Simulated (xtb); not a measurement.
xtb input (GFN-FF):

```bash
xtb mol.xyz --gfnff --opt tight --chrg 0 --uhf 0
```
mol.xyz:
```
7

C     -0.00541272     0.00514807     0.86088345
C     -0.00020344    -0.64634739    -0.49579893
C      0.00648613     0.64037189    -0.50345144
H      0.90225350     0.00400638     1.46236727
H     -0.92057007     0.01341463     1.45085018
H     -0.00162276    -1.57792247    -1.03216063
H      0.01471952     1.56546606    -1.05085530
```

Output:

```
-----------------------------------------------------------
     |                   =====================                   |
     |                           x T B                           |
     |                   =====================                   |
     |                         S. Grimme                         |
     |          Mulliken Center for Theoretical Chemistry        |
     |                    University of Bonn                     |
      -----------------------------------------------------------

   xtb is free software: you can redistribute it and/or modify it under
   the terms of the GNU Lesser General Public License as published by
   the Free Software Foundation, either version 3 of the License, or
   (at your option) any later version.

   xtb is distributed in the hope that it will be useful,
   but WITHOUT ANY WARRANTY; without even the implied warranty of
   MERCHANTABILITY or FITNESS FOR A PARTICULAR PURPOSE.  See the
   GNU Lesser General Public License for more details.

   Cite this work as:
   * C. Bannwarth, E. Caldeweyher, S. Ehlert, A. Hansen, P. Pracht,
     J. Seibert, S. Spicher, S. Grimme, WIREs Comput. Mol. Sci., 2020, 11,
     e01493. DOI: 10.1002/wcms.1493

   for GFN2-xTB:
   * C. Bannwarth, S. Ehlert and S. Grimme., J. Chem. Theory Comput., 2019,
     15, 1652-1671. DOI: 10.1021/acs.jctc.8b01176
   for GFN1-xTB:
   * S. Grimme, C. Bannwarth, P. Shushkov, J. Chem. Theory Comput., 2017,
     13, 1989-2009. DOI: 10.1021/acs.jctc.7b00118
   for GFN0-xTB:
   * P. Pracht, E. Caldeweyher, S. Ehlert, S. Grimme, ChemRxiv, 2019, preprint.
     DOI: 10.26434/chemrxiv.8326202.v1
   for GFN-FF:
   * S. Spicher and S. Grimme, Angew. Chem. Int. Ed., 2020, 59, 15665-15673.
     DOI: 10.1002/anie.202004239

   for ALPB and GBSA implicit solvation:
   * S. Ehlert, M. Stahn, S. Spicher, S. Grimme, J. Chem. Theory Comput.,
     2021, 17, 4250-4261. DOI: 10.1021/acs.jctc.1c00471

   for ddCOSMO and CPCM-X implicit solvation:
   * M. Stahn, S. Ehlert, S. Grimme, J. Phys. Chem. A,
     2023, XX, XXXX-XXXX. DOI: 10.1021/acs.jpca.3c04382

   for DFT-D4:
   * E. Caldeweyher, C. Bannwarth and S. Grimme, J. Chem. Phys., 2017,
     147, 034112. DOI: 10.1063/1.4993215
   * E. Caldeweyher, S. Ehlert, A. Hansen, H. Neugebauer, S. Spicher,
     C. Bannwarth and S. Grimme, J. Chem. Phys., 2019, 150, 154122.
     DOI: 10.1063/1.5090222
   * E. Caldeweyher, J.-M. Mewes, S. Ehlert and S. Grimme, Phys. Chem. Chem. Phys.
     2020, 22, 8499-8512. DOI: 10.1039/D0CP00502A

   for sTDA-xTB:
   * S. Grimme and C. Bannwarth, J. Chem. Phys., 2016, 145, 054103.
     DOI: 10.1063/1.4959605

   in the mass-spec context:
   * V. Asgeirsson, C. Bauer and S. Grimme, Chem. Sci., 2017, 8, 4879.
[...]
 model hessian                  ...        0 min,  0.000 sec (  1.358%)
 ANC generation                 ...        0 min,  0.000 sec (  1.711%)
 coordinate transformation      ...        0 min,  0.000 sec (  0.630%)
 single point calculation       ...        0 min,  0.001 sec ( 11.881%)
 optimization log               ...        0 min,  0.000 sec (  6.131%)
 hessian update                 ...        0 min,  0.000 sec (  0.547%)
 rational function              ...        0 min,  0.005 sec ( 70.515%)

================
 final structure:
================
7
 xtb: 6.7.1 (edcfbbe)
C           -0.00569094462102        0.00542101581711        0.90656851596484
C           -0.00062477792111       -0.65312525637222       -0.43228539577005
C            0.00618921970921        0.64791015514224       -0.44002226475359
H            0.91427956119371        0.00412572886080        1.49899983235607
H           -0.93306461174691        0.01373107865894        1.48728595154899
H           -0.00023791814331       -1.45909580381773       -1.15571867944327
H            0.01479963152944        1.44517025171085       -1.17299335990299

 Bond Distances (Angstroems)
 ---------------------------
C1-C2=1.4921         C1-C3=1.4921         C1-H4=1.0942         C1-H5=1.0942         C2-C1=1.4921         C2-C3=1.3011
C2-H6=1.0830         C3-C1=1.4921         C3-C2=1.3011         C3-H7=1.0830         H4-C1=1.0942         H5-C1=1.0942
H6-C2=1.0830         H7-C3=1.0830
 C  H  Rav=1.0886 sigma=0.0056  Rmin=1.0830  Rmax=1.0942     4
 C  C  Rav=1.4284 sigma=0.0900  Rmin=1.3011  Rmax=1.4921     3

 selected bond angles (degree)
 --------------------
C3-C1-C2= 51.70                H4-C1-C2=118.85                H4-C1-C3=118.85                H5-C1-C2=118.85
H5-C1-C3=118.85                H5-C1-H4=115.16                C3-C2-C1= 64.15                H6-C2-C1=158.10
H6-C2-C3=137.75                C2-C3-C1= 64.15                H7-C3-C1=158.10                H7-C3-C2=137.75

 selected dihedral angles (degree)
 ---------------------------------
C3-C2-C1-H4=254.52            C3-C2-C1-H5=105.48            H6-C2-C1-C3=180.00            H6-C2-C1-H4= 74.53
H6-C2-C1-H5=285.48            C2-C3-C1-H4=105.48            C2-C3-C1-H5=254.52            H7-C3-C1-C2=179.97
H7-C3-C1-H4=285.45            H7-C3-C1-H5= 74.50            C1-C3-C2-H6=180.00            H7-C3-C2-C1=180.01
H7-C3-C2-H6=  0.00
           -------------------------------------------------
          |                Final Singlepoint                |
           -------------------------------------------------
         :::::::::::::::::::::::::::::::::::::::::::::::::::::
         ::                     SUMMARY                     ::
         :::::::::::::::::::::::::::::::::::::::::::::::::::::
         :: total energy              -1.314908425456 Eh    ::
         :: gradient norm              0.000104568208 Eh/a0 ::
         ::.................................................::
         :: bond energy               -1.432979764472 Eh    ::
         :: angle energy               0.063043228363 Eh    ::
         :: torsion energy             0.009916448459 Eh    ::
         :: repulsion energy           0.049660456136 Eh    ::
         :: electrostat energy        -0.002596722797 Eh    ::
         :: dispersion energy         -0.001955198062 Eh    ::
         :: HB energy                  0.000000000000 Eh    ::
         :: XB energy                  0.000000000000 Eh    ::
         :: bonded atm energy          0.000003126917 Eh    ::
         :: external energy            0.000000000000 Eh    ::
         :: add. restraining           0.000000000000 Eh    ::
         :: total charge              -0.000000000000 e     ::
         :::::::::::::::::::::::::::::::::::::::::::::::::::::

           -------------------------------------------------
          |                Property Printout                |
           -------------------------------------------------

molecular dipole:
                 x           y           z       tot (Debye)
 q only:       -0.000       0.000       0.023       0.059
           -------------------------------------------------
          |                Geometry Summary                 |
           -------------------------------------------------

      molecular mass/u    :       40.0639707
   center of mass at/Å    :       -0.0001442       0.0001606       0.0268145
  moments of inertia/u·Å² :        0.1613703E+02   0.2336101E+02   0.3605802E+02
rotational constants/cm⁻¹ :        0.1044655E+01   0.7216142E+00   0.4675141E+00

 * 5 selected distances

     #   Z          #   Z                                           value/Å
     2   6 C        3   6 C                                       1.3010764 (max)
     1   6 C        4   1 H                                       1.0942223
     1   6 C        5   1 H                                       1.0942230
     2   6 C        6   1 H                                       1.0830257 (min)
     3   6 C        7   1 H                                       1.0830257

 * 2 distinct bonds (by element types)

   Z      Z             #   av. dist./Å        max./Å        min./Å
Note: The following floating-point exceptions are signalling: IEEE_UNDERFLOW_FLAG IEEE_DENORMAL
normal termination of xtb
   1 H    6 C           4     1.0886242     1.0942230     1.0830257
   6 C    6 C           1     1.3010764     1.3010764     1.3010764

optimized geometry written to: xtbopt.xyz

           -------------------------------------------------
          | TOTAL ENERGY               -1.314908425456 Eh   |
          | GRADIENT NORM               0.000104568208 Eh/α |
           -------------------------------------------------
########################################################################
[WARNING] Runtime exception occurred
-1- gfnff_setup: Could not read topology file.
########################################################################

------------------------------------------------------------------------
------------------------------------------------------------------------
 total:
 SCF:
 ANC optimizer:
```
